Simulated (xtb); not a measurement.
xtb input (GFN2-xTB):

```bash
xtb mol.xyz --gfn 2 --ohess tight --chrg -1 --uhf 1
```
mol.xyz:
```
3

O     -1.31711009     0.00023498    -0.00895027
C     -0.15946446    -0.02697538    -0.02401424
S      1.38420966    -0.00358313    -0.03402962
```

Output:

```
-----------------------------------------------------------
     |                   =====================                   |
     |                           x T B                           |
     |                   =====================                   |
     |                         S. Grimme                         |
     |          Mulliken Center for Theoretical Chemistry        |
     |                    University of Bonn                     |
      -----------------------------------------------------------

   xtb is free software: you can redistribute it and/or modify it under
   the terms of the GNU Lesser General Public License as published by
   the Free Software Foundation, either version 3 of the License, or
   (at your option) any later version.

   xtb is distributed in the hope that it will be useful,
   but WITHOUT ANY WARRANTY; without even the implied warranty of
   MERCHANTABILITY or FITNESS FOR A PARTICULAR PURPOSE.  See the
   GNU Lesser General Public License for more details.

   Cite this work as:
   * C. Bannwarth, E. Caldeweyher, S. Ehlert, A. Hansen, P. Pracht,
     J. Seibert, S. Spicher, S. Grimme, WIREs Comput. Mol. Sci., 2020, 11,
     e01493. DOI: 10.1002/wcms.1493

   for GFN2-xTB:
   * C. Bannwarth, S. Ehlert and S. Grimme., J. Chem. Theory Comput., 2019,
     15, 1652-1671. DOI: 10.1021/acs.jctc.8b01176
   for GFN1-xTB:
   * S. Grimme, C. Bannwarth, P. Shushkov, J. Chem. Theory Comput., 2017,
     13, 1989-2009. DOI: 10.1021/acs.jctc.7b00118
   for GFN0-xTB:
   * P. Pracht, E. Caldeweyher, S. Ehlert, S. Grimme, ChemRxiv, 2019, preprint.
     DOI: 10.26434/chemrxiv.8326202.v1
   for GFN-FF:
   * S. Spicher and S. Grimme, Angew. Chem. Int. Ed., 2020, 59, 15665-15673.
     DOI: 10.1002/anie.202004239

   for ALPB and GBSA implicit solvation:
   * S. Ehlert, M. Stahn, S. Spicher, S. Grimme, J. Chem. Theory Comput.,
     2021, 17, 4250-4261. DOI: 10.1021/acs.jctc.1c00471

   for ddCOSMO and CPCM-X implicit solvation:
   * M. Stahn, S. Ehlert, S. Grimme, J. Phys. Chem. A,
     2023, XX, XXXX-XXXX. DOI: 10.1021/acs.jpca.3c04382

   for DFT-D4:
   * E. Caldeweyher, C. Bannwarth and S. Grimme, J. Chem. Phys., 2017,
     147, 034112. DOI: 10.1063/1.4993215
   * E. Caldeweyher, S. Ehlert, A. Hansen, H. Neugebauer, S. Spicher,
     C. Bannwarth and S. Grimme, J. Chem. Phys., 2019, 150, 154122.
     DOI: 10.1063/1.5090222
   * E. Caldeweyher, J.-M. Mewes, S. Ehlert and S. Grimme, Phys. Chem. Chem. Phys.
     2020, 22, 8499-8512. DOI: 10.1039/D0CP00502A

   for sTDA-xTB:
   * S. Grimme and C. Bannwarth, J. Chem. Phys., 2016, 145, 054103.
     DOI: 10.1063/1.4959605

   in the mass-spec context:
   * V. Asgeirsson, C. Bauer and S. Grimme, Chem. Sci., 2017, 8, 4879.
[...]
Molecule has the following symmetry elements: (sigma)
It seems to be the Cs point group
     1   8 O    2.099 --     2 C    1.829     3 S    0.270
     2   6 C    3.432 --     1 O    1.829     3 S    1.603
     3  16 S    1.873 --     2 C    1.603     1 O    0.270
 ---------------------------------------------------------------------------

Topologies differ in total number of bonds
Writing topology from bond orders to xtbtopo.mol

molecular dipole:
                 x           y           z       tot (Debye)
 q only:       -0.692      -0.434      -0.027
   full:       -0.992      -0.332      -0.008       2.660
molecular quadrupole (traceless):
                xx          xy          yy          xz          yz          zz
 q only:       -7.405      -0.031       3.673       0.136       0.017       3.731
  q+dip:       -9.488      -0.073       4.559       0.177      -0.044       4.929
   full:       -9.756       0.129       4.230       0.219      -0.206       5.526

           -------------------------------------------------
          |                Geometry Summary                 |
           -------------------------------------------------

      molecular mass/u    :       60.0749282
   center of mass at/Å    :        0.3594349       0.0512016      -0.0155147
  moments of inertia/u·Å² :        0.2456311E+01   0.8100017E+02   0.8345648E+02
rotational constants/cm⁻¹ :        0.6862987E+01   0.2081185E+00   0.2019931E+00

           -------------------------------------------------
          |               Frequency Printout                |
           -------------------------------------------------
 projected vibrational frequencies (cm⁻¹)
eigval :       -0.00    -0.00    -0.00     0.00     0.00     0.00
eigval :      448.40   824.82  1700.17
 reduced masses (amu)
   1: 23.31   2: 32.03   3: 17.98   4: 16.07   5: 25.91   6: 14.63   7: 17.23   8: 19.46
   9: 13.60
 IR intensities (km·mol⁻¹)
   1: 15.48   2: 14.77   3: 11.82   4:  8.03   5:  4.12   6:  1.19   7: 11.14   8:  7.58
   9:768.24
 Raman intensities (Ä⁴*amu⁻¹)
   1:  0.00   2:  0.00   3:  0.00   4:  0.00   5:  0.00   6:  0.00   7:  0.00   8:  0.00
   9:  0.00
 output can be read by thermo (or use thermo option).
 writing <g98.out> molden fake output.
 recommended (thermochemical) frequency scaling factor: 1.0
           -------------------------------------------------
          |             Thermodynamic Functions             |
           -------------------------------------------------

cs  symmetry found (for desy threshold:  0.10E+00) used in thermo

          ...................................................
          :                      SETUP                      :
          :.................................................:
          :  # frequencies                           3      :
          :  # imaginary freq.                       0      :
          :  linear?                             false      :
          :  only rotor calc.                    false      :
          :  symmetry                               cs      :
          :  rotational number                       1      :
          :  scaling factor                  1.0000000      :
          :  rotor cutoff                   50.0000000 cm⁻¹ :
          :  imag. cutoff                  -20.0000000 cm⁻¹ :
          :.................................................:

    mode    ω/cm⁻¹     T·S(HO)/kcal·mol⁻¹    T·S(FR)/kcal·mol⁻¹   T·S(vib)
   ------------------------------------------------------------------------
   ------------------------------------------------------------------------

   temp. (K)  partition function   enthalpy   heat capacity  entropy
                                   cal/mol     cal/K/mol   cal/K/mol   J/K/mol
 298.15  VIB   1.15                  212.627      2.012      0.994
         ROT  0.984E+04              888.752      2.981     21.253
         INT  0.113E+05             1101.379      4.993     22.247
         TR   0.451E+27             1481.254      4.968     38.182
         TOT                        2582.6328     9.9608    60.4284   252.8325

       T/K    H(0)-H(T)+PV         H(T)/Eh          T*S/Eh         G(T)/Eh
Note: The following floating-point exceptions are signalling: IEEE_DENORMAL
normal termination of xtb
   ------------------------------------------------------------------------
    298.15    0.411569E-02    0.108896E-01    0.287115E-01   -0.178219E-01
   ------------------------------------------------------------------------

         :::::::::::::::::::::::::::::::::::::::::::::::::::::
         ::                  THERMODYNAMIC                  ::
         :::::::::::::::::::::::::::::::::::::::::::::::::::::
         :: total free energy          -9.637183327402 Eh   ::
         ::.................................................::
         :: total energy               -9.619361396665 Eh   ::
         :: zero point energy           0.006773875674 Eh   ::
         :: G(RRHO) w/o ZPVE           -0.024595806411 Eh   ::
         :: G(RRHO) contrib.           -0.017821930737 Eh   ::
         :::::::::::::::::::::::::::::::::::::::::::::::::::::

optimized geometry written to: xtbopt.xyz

           -------------------------------------------------
          | TOTAL ENERGY               -9.619361396665 Eh   |
          | TOTAL ENTHALPY             -9.608471833621 Eh   |
          | TOTAL FREE ENERGY          -9.637183327402 Eh   |
          | GRADIENT NORM               0.000589285654 Eh/α |
          | HOMO-LUMO GAP               1.251236981189 eV   |
           -------------------------------------------------

------------------------------------------------------------------------
------------------------------------------------------------------------
 total:
 SCF:
 ANC optimizer:
 analytical hessian:
```
